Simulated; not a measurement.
# BN (triplet): the correlation ladder at distance B1–N2 = 4.475 Å, 6-31G, part 2 of 2

Gaussian basis; 6-31G, core rule «outside noble gas», up to 2 orbitals frozen. The steps go on from the part before.

## Step 11: CASSCF and MRCISD+Q, 4 electrons in 4 orbitals

in.yaml reads:

```yaml
crystal:
  periodic: [false, false, false]
  atoms:
    - {symbol: B, position_ang: [0.000000, 0.000000, 0.000000]}
    - {symbol: N, position_ang: [0.000000, 0.000000, 4.475000]}
basis:
  gaussian: {orbitals: 6-31G}
magnetization: {spin_polarized: false, initial_magnetization: 2}
correlation: {method: fic_mrcisd_q, electrons: outside_noble_gas, active_space: {window: {electrons: 4, orbitals: 4}}}
```

Launch:

```console
$ dft run in.yaml --threads 1 --pin off --events-out ev --progress --plain --max-ram 2393MiB
```

Output, cut to the lines that bear on the results:

```text
Functional definition: HF
  name "HF"
  cite "Fock, Z. Phys. 61, 126 (1930) doi:10.1007/BF01340294"
  parent pbe
[...]
258 factors; integrals over basis functions are off by at most 2.4e-4 eV
[...]
mean field -2143.22159382 eV, -78.7619408451 hartree, gradient 2.2e-6 eV, S^2 2.000000; 24 other end points of the search recorded, 0 dependent functions left out
reference -2143.22159382 eV, -78.7619408451 hartree; 7, 5 occupied and 11, 13 virtual orbitals, 258 factors
state -2147.02034381 eV, -78.9015423324 hartree
contracted CI cycle   1: correlation 0.00000000 eV, 0.0000000000 hartree, residual 9.61e0 eV
contracted CI cycle   2: correlation -1.98105310 eV, -0.0728023587 hartree, residual 1.75e0 eV
contracted CI cycle   3: correlation -2.06362541 eV, -0.0758368349 hartree, residual 4.16e-1 eV
contracted CI cycle   4: correlation -2.06752441 eV, -0.0759801205 hartree, residual 7.67e-2 eV
contracted CI cycle   5: correlation -2.06762835 eV, -0.0759839403 hartree, residual 2.31e-2 eV
contracted CI cycle   6: correlation -2.06763844 eV, -0.0759843111 hartree, residual 5.30e-3 eV
contracted CI cycle   7: correlation -2.06763900 eV, -0.0759843317 hartree, residual 2.14e-3 eV
contracted CI cycle   8: correlation -2.06763913 eV, -0.0759843365 hartree, residual 9.32e-4 eV
state -2147.02034381 eV, -78.9015423324 hartree; corrected -2149.23324653 eV, -78.9828650073 hartree
Total energy: -2149.23324653 eV, -78.9828650073 hartree
```

Run time: 0.84 s. Hardware: 1 thread of Arm Neoverse V2, shared host.

From the report: 10 determinants; active occupations 1.03, 1.00, 1.00, 0.97.

## Step 12: CASSCF and NEVPT2, 4 electrons in 4 orbitals

in.yaml reads:

```yaml
crystal:
  periodic: [false, false, false]
  atoms:
    - {symbol: B, position_ang: [0.000000, 0.000000, 0.000000]}
    - {symbol: N, position_ang: [0.000000, 0.000000, 4.475000]}
basis:
  gaussian: {orbitals: 6-31G}
magnetization: {spin_polarized: false, initial_magnetization: 2}
correlation: {method: sc_nevpt2, electrons: outside_noble_gas, active_space: {window: {electrons: 4, orbitals: 4}}}
```

Launched as before.

Output, cut to the lines that bear on the results:

```text
Functional definition: HF
  name "HF"
  cite "Fock, Z. Phys. 61, 126 (1930) doi:10.1007/BF01340294"
  parent pbe
[...]
258 factors; integrals over basis functions are off by at most 2.4e-4 eV
[...]
mean field -2143.22159382 eV, -78.7619408451 hartree, gradient 2.2e-6 eV, S^2 2.000000; 24 other end points of the search recorded, 0 dependent functions left out
reference -2143.22159382 eV, -78.7619408451 hartree; 7, 5 occupied and 11, 13 virtual orbitals, 258 factors
state -2147.02034381 eV, -78.9015423324 hartree
state -2147.02034381 eV, -78.9015423324 hartree; corrected -2148.38254587 eV, -78.9516023347 hartree
Total energy: -2148.38254587 eV, -78.9516023347 hartree
```

Wall time 0.6 s (1 thread of Arm Neoverse V2, shared host).

From the report: 10 determinants; active occupations 1.03, 1.00, 1.00, 0.97.

## Step 13: CASSCF and MRCISD+Q, 8 electrons in 8 orbitals

in.yaml reads:

```yaml
crystal:
  periodic: [false, false, false]
  atoms:
    - {symbol: B, position_ang: [0.000000, 0.000000, 0.000000]}
    - {symbol: N, position_ang: [0.000000, 0.000000, 4.475000]}
basis:
  gaussian: {orbitals: 6-31G}
magnetization: {spin_polarized: false, initial_magnetization: 2}
correlation: {method: fic_mrcisd_q, electrons: outside_noble_gas, active_space: {window: {electrons: 8, orbitals: 8}, shells: [{species: B, l: s, shell: 2}, {species: B, l: p, shell: 2}, {species: "N", l: s, shell: 2}, {species: "N", l: p, shell: 2}]}}
```

The command is unchanged.

Output, cut to the lines that bear on the results:

```text
Functional definition: HF
  name "HF"
  cite "Fock, Z. Phys. 61, 126 (1930) doi:10.1007/BF01340294"
  parent pbe
[...]
381 factors; integrals over basis functions are off by at most 6.1e-8 eV
[...]
mean field -2143.22160434 eV, -78.7619412319 hartree, gradient 1.8e-6 eV, S^2 2.000000; 24 other end points of the search recorded, 0 dependent functions left out
reference -2143.22160434 eV, -78.7619412319 hartree; 7, 5 occupied and 11, 13 virtual orbitals, 381 factors
state -2147.95519242 eV, -78.9358973850 hartree
contracted CI cycle   1: correlation 0.00000000 eV, 0.0000000000 hartree, residual 8.64e0 eV
contracted CI cycle   2: correlation -1.20080001 eV, -0.0441285863 hartree, residual 6.20e-1 eV
contracted CI cycle   3: correlation -1.20869297 eV, -0.0444186474 hartree, residual 1.36e-1 eV
contracted CI cycle   4: correlation -1.20903557 eV, -0.0444312377 hartree, residual 3.00e-2 eV
contracted CI cycle   5: correlation -1.20905234 eV, -0.0444318540 hartree, residual 6.63e-3 eV
contracted CI cycle   6: correlation -1.20905315 eV, -0.0444318836 hartree, residual 1.24e-3 eV
state -2147.95519242 eV, -78.9358973850 hartree; corrected -2149.19026831 eV, -78.9812855870 hartree
Total energy: -2149.19026831 eV, -78.9812855870 hartree
Checks for a lower state left out: starts, orbital_swaps
```

Run time: 2.7 s. Hardware: 1 thread of Arm Neoverse V2, shared host.

From the report: 1,184 determinants; active occupations 2.00, 1.89, 1.04, 1.00, 1.00, 0.96, 0.06, 0.06.

## Step 14: CASSCF and MRCISD+Q(relaxed), 8 electrons in 8 orbitals

in.yaml reads:

```yaml
crystal:
  periodic: [false, false, false]
  atoms:
    - {symbol: B, position_ang: [0.000000, 0.000000, 0.000000]}
    - {symbol: N, position_ang: [0.000000, 0.000000, 4.475000]}
basis:
  gaussian: {orbitals: 6-31G}
magnetization: {spin_polarized: false, initial_magnetization: 2}
correlation: {method: fic_mrcisd_q_relaxed, electrons: outside_noble_gas, active_space: {window: {electrons: 8, orbitals: 8}, shells: [{species: B, l: s, shell: 2}, {species: B, l: p, shell: 2}, {species: "N", l: s, shell: 2}, {species: "N", l: p, shell: 2}]}}
```

Same command.

Output, cut to the lines that bear on the results:

```text
Functional definition: HF
  name "HF"
  cite "Fock, Z. Phys. 61, 126 (1930) doi:10.1007/BF01340294"
  parent pbe
[...]
381 factors; integrals over basis functions are off by at most 6.1e-8 eV
[...]
mean field -2143.22160434 eV, -78.7619412319 hartree, gradient 1.8e-6 eV, S^2 2.000000; 24 other end points of the search recorded, 0 dependent functions left out
reference -2143.22160434 eV, -78.7619412319 hartree; 7, 5 occupied and 11, 13 virtual orbitals, 381 factors
state -2147.95519242 eV, -78.9358973850 hartree
contracted CI cycle   1: correlation 0.00000000 eV, 0.0000000000 hartree, residual 8.64e0 eV
contracted CI cycle   2: correlation -1.20080001 eV, -0.0441285863 hartree, residual 6.28e-1 eV
contracted CI cycle   3: correlation -1.20856240 eV, -0.0444138490 hartree, residual 2.20e-1 eV
contracted CI cycle   4: correlation -1.20943970 eV, -0.0444460890 hartree, residual 5.29e-2 eV
contracted CI cycle   5: correlation -1.20949623 eV, -0.0444481667 hartree, residual 1.83e-2 eV
contracted CI cycle   6: correlation -1.20950256 eV, -0.0444483992 hartree, residual 6.30e-3 eV
contracted CI cycle   7: correlation -1.20950342 eV, -0.0444484307 hartree, residual 2.42e-3 eV
contracted CI cycle   8: correlation -1.20950356 eV, -0.0444484361 hartree, residual 1.02e-3 eV
state -2147.95519242 eV, -78.9358973850 hartree; corrected -2149.19075600 eV, -78.9813035093 hartree
Total energy: -2149.19075600 eV, -78.9813035093 hartree
Checks for a lower state left out: starts, orbital_swaps
```

Wall time 2.9 s (1 thread of Arm Neoverse V2, shared host).

From the report: 1,184 determinants; active occupations 2.00, 1.89, 1.04, 1.00, 1.00, 0.96, 0.06, 0.06.

## Step 15: CASSCF and NEVPT2, 8 electrons in 8 orbitals

in.yaml reads:

```yaml
crystal:
  periodic: [false, false, false]
  atoms:
    - {symbol: B, position_ang: [0.000000, 0.000000, 0.000000]}
    - {symbol: N, position_ang: [0.000000, 0.000000, 4.475000]}
basis:
  gaussian: {orbitals: 6-31G}
magnetization: {spin_polarized: false, initial_magnetization: 2}
correlation: {method: sc_nevpt2, electrons: outside_noble_gas, active_space: {window: {electrons: 8, orbitals: 8}, shells: [{species: B, l: s, shell: 2}, {species: B, l: p, shell: 2}, {species: "N", l: s, shell: 2}, {species: "N", l: p, shell: 2}]}}
```

Launched as before.

Output, cut to the lines that bear on the results:

```text
Functional definition: HF
  name "HF"
  cite "Fock, Z. Phys. 61, 126 (1930) doi:10.1007/BF01340294"
  parent pbe
[...]
381 factors; integrals over basis functions are off by at most 6.1e-8 eV
[...]
mean field -2143.22160434 eV, -78.7619412319 hartree, gradient 1.8e-6 eV, S^2 2.000000; 24 other end points of the search recorded, 0 dependent functions left out
reference -2143.22160434 eV, -78.7619412319 hartree; 7, 5 occupied and 11, 13 virtual orbitals, 381 factors
state -2147.95519242 eV, -78.9358973850 hartree
state -2147.95519242 eV, -78.9358973850 hartree; corrected -2148.75944532 eV, -78.9654531339 hartree
Total energy: -2148.75944532 eV, -78.9654531339 hartree
Checks for a lower state left out: starts, orbital_swaps
```

Run time: 2.1 s. Hardware: 1 thread of Arm Neoverse V2, shared host.

From the report: 1,184 determinants; active occupations 2.00, 1.89, 1.04, 1.00, 1.00, 0.96, 0.06, 0.06.

## Step 16: Full CI

in.yaml reads:

```yaml
crystal:
  periodic: [false, false, false]
  atoms:
    - {symbol: B, position_ang: [0.000000, 0.000000, 0.000000]}
    - {symbol: N, position_ang: [0.000000, 0.000000, 4.475000]}
basis:
  gaussian: {orbitals: 6-31G}
magnetization: {spin_polarized: false, initial_magnetization: 2}
correlation: {method: fci, electrons: outside_noble_gas}
```

Launched as before.

Output, cut to the lines that bear on the results:

```text
Functional definition: HF
  name "HF"
  cite "Fock, Z. Phys. 61, 126 (1930) doi:10.1007/BF01340294"
  parent pbe
[...]
381 factors; integrals over basis functions are off by at most 6.1e-8 eV
[...]
mean field -2143.22160434 eV, -78.7619412319 hartree, gradient 4.6e-10 eV, S^2 2.000000; 24 other end points of the search recorded, 0 dependent functions left out
determinant -2143.22160434 eV, -78.7619412319 hartree, with singles and doubles -2146.02381009 eV, -78.8649203938 hartree
determinant -2143.21642585 eV, -78.7617509257 hartree, with singles and doubles -2146.03283647 eV, -78.8652521068 hartree
determinant -2143.21434444 eV, -78.7616744353 hartree, with singles and doubles -2146.03085786 eV, -78.8651793944 hartree
determinant -2143.20795946 eV, -78.7614397916 hartree, with singles and doubles -2146.04495678 eV, -78.8656975201 hartree
determinant -2143.19358443 eV, -78.7609115189 hartree, with singles and doubles -2146.03228587 eV, -78.8652318728 hartree
determinant -2141.15560571 eV, -78.6860171823 hartree, with singles and doubles -2147.26010733 eV, -78.9103534791 hartree
determinant -2141.15560571 eV, -78.6860171823 hartree, with singles and doubles -2149.15848172 eV, -78.9801174511 hartree
[...]
unrestricted determinant -2147.10377654 eV, -78.9046084287 hartree, S^2 3.0044
2 core orbitals not correlated: weight in the atoms' cores, before any rotation towards them, 1.000 or more for the frozen orbitals, at most 0.000 for the correlated occupied ones
reference -2143.22160434 eV, -78.7619412319 hartree; 5, 3 occupied and 11, 13 virtual orbitals, 381 factors
state -2149.18523997 eV, -78.9811007987 hartree
2 core orbitals not correlated: weight in the atoms' cores, before any rotation towards them, 1.000 or more for the frozen orbitals, at most 0.000 for the correlated occupied ones
state -2149.18550813 eV, -78.9811106535 hartree
Total energy: -2149.18550813 eV, -78.9811106535 hartree
```

It took 15 s on 1 thread of Arm Neoverse V2, shared host.

From the report: 827,648 determinants, symmetry A2.

## Step 17: Natural occupations

Natural occupations of the FCI state about the gap (report; correlated orbitals 1 to 10): 1.986, 1.886, 1.038, 0.995, 0.995, 0.954, 0.053, 0.053, 0.011, 0.006. The count of effectively unpaired electrons, Σ n²(2 − n)², is 4.06; a single determinant of this spin has 2.

## Step 18: The ladder

The yardstick is full CI for this spin, exact in this basis with these frozen cores. Rows without a time come out of other runs: HF, MP2 and CCSD of CCSD(T), CCSDT of CCSDT(Q), CASSCF and MRCISD of the multireference runs.

Differences are taken before rounding.

| method | energy from the lowest RHF (kJ/mol) | from FCI (kJ/mol) | time |
| --- | --- | --- | --- |
| UHF | -374.6 | +200.9 |  |
| RMP2 | -340.2 | +235.2 |  |
| UMP2 | -505.1 | +70.3 |  |
| CISD | -412.6 | +162.8 | 0.93 s |
| RCCSD | -572.8 | +2.6 |  |
| UCCSD | -573.6 | +1.8 |  |
| RCCSD(T) | -575.1 | +0.3 | 1.8 s |
| UCCSD(T) | -574.9 | +0.5 | 0.99 s |
| BCCD(T) | -574.7 | +0.7 | 2 s |
| UCCSDT | -575.5 | -0.1 |  |
| CISDTQ | -571.6 | +3.9 | 2.8 s |
| UCCSDT(Q) | -575.5 | -0.1 | 5 s |
| RCCSDTQ | -575.4 | 0.0 | 1.9 min |
| UCCSDTQ | -575.6 | -0.1 | 51 s |
| CASSCF pair | -366.5 | +208.9 |  |
| NEVPT2 pair | -498.0 | +77.5 | 0.6 s |
| MRCISD pair | -566.0 | +9.4 |  |
| MRCISD+Q pair | -580.0 | -4.6 | 0.84 s |
| CASSCF valence | -456.7 | +118.7 |  |
| NEVPT2 valence | -534.3 | +41.1 | 2.1 s |
| MRCISD valence | -573.4 | +2.1 |  |
| MRCISD+Q valence | -575.9 | -0.5 | 2.7 s |
| MRCISD+Q(relaxed) valence | -575.9 | -0.5 | 2.9 s |
| FCI | -575.4 | 0 | 15 s |

Among the levels timed on like hardware and quicker than the yardstick, those that no quicker one beats, quickest first: NEVPT2 pair (0.6 s, +77.5 kJ/mol); MRCISD+Q pair (0.84 s, -4.6 kJ/mol); UCCSD(T) (0.99 s, +0.5 kJ/mol); RCCSD(T) (1.8 s, +0.3 kJ/mol); UCCSDT(Q) (5 s, -0.1 kJ/mol).

Left out of the table: RHF (another determinant or state than the rows shown).

The program flags RCCSD(T), BCCD(T), RCCSDTQ as in doubt (see the logs), so those rows may rest on another solution; read them beside their warnings.

## Step 19: Summary of results

This closing draws on all 2 parts.

```
                         quantity                                                                                                                                                value
         FCI below the RHF energy                                                                                                                                           -5.9639 eV
                    RMP2 from FCI                                                                                                                                        +235.2 kJ/mol
                    UMP2 from FCI                                                                                                                                         +70.3 kJ/mol
                   RCCSD from FCI                                                                                                                                          +2.6 kJ/mol
                RCCSD(T) from FCI                                                                                                                                          +0.3 kJ/mol
                UCCSD(T) from FCI                                                                                                                                          +0.5 kJ/mol
               UCCSDT(Q) from FCI                                                                                                                                          -0.1 kJ/mol
             NEVPT2 pair from FCI                                                                                                                                         +77.5 kJ/mol
           MRCISD+Q pair from FCI                                                                                                                                          -4.6 kJ/mol
          NEVPT2 valence from FCI                                                                                                                                         +41.1 kJ/mol
levels within 1 kcal/mol (43 meV)  RCCSD, UCCSD, RCCSD(T), UCCSD(T), BCCD(T), UCCSDT, CISDTQ, UCCSDT(Q), RCCSDTQ, UCCSDTQ, MRCISD valence, MRCISD+Q valence, MRCISD+Q(relaxed) valence
                    T1 diagnostic                                                                                                                                                0.391
   effectively unpaired electrons                                                                                                                                                 4.06
```

What this shows: RCCSD(T) misses by +0.3 kJ/mol, 0.1 % of the correlation energy. MRCISD+Q pair, MRCISD+Q valence, MRCISD+Q(relaxed) valence fall below full CI: the +Q correction isn't variational, and the cores differ from full CI's. The occupations show strong static correlation (4.1 unpaired electrons where one determinant has 2). Coupled cluster on one determinant still stays close here. Of the multireference levels listed MRCISD+Q valence comes nearest in total energy (-0.5 kJ/mol), which doesn't show that its space is the better one. Coupled cluster took another determinant than the lowest Hartree-Fock one. These misses are within one basis, not against nature; the frozen cores of restricted and unrestricted runs differ, which can shift their rows.

For cost: UCCSDT(Q) gets within 0.1 kJ/mol in 5 s, where FCI took 15 s; the quickest level in the cost chart, NEVPT2 pair, takes 0.6 s and misses by 77.5 kJ/mol.
